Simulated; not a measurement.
Ladder of methods for the band gap of TlInTe₂ (I4/mcm, No. 140)

Reference value: 0.75 ± 0.05 eV (measured, temperature not stated, midpoint of the printed range, thermal gap, spread of authors; as tabulated in arXiv:0804.1639).

### Question
What do PBEsol+SOC, r²SCAN+SOC, HSE06+SOC give, and how far is each from the reference?

### Answer

```tsv
level (code)	value (eV)	difference (eV)
PBEsol+SOC	0.30 (indirect)	-0.45
r²SCAN+SOC	0.67 (indirect)	-0.08
HSE06+SOC	0.80 (indirect)	+0.05
```

The levels aren't ranked against this reference (a reference that its source doubts or gives as a wide range).

Density-functional gaps are differences of (generalised) Kohn–Sham levels of a static lattice; semilocal ones lie below quasiparticle gaps as a rule. Measured gaps hold zero-point and thermal shifts unless a correction is named.  Values are at the measured cell. Cutoffs and k meshes differ between the levels. The program's density-functional and Hartree–Fock values are scalar-relativistic unless marked +SOC, with PAW data made under PBE.

Differences are worked out from the printed values.

The program is a first-principles code.
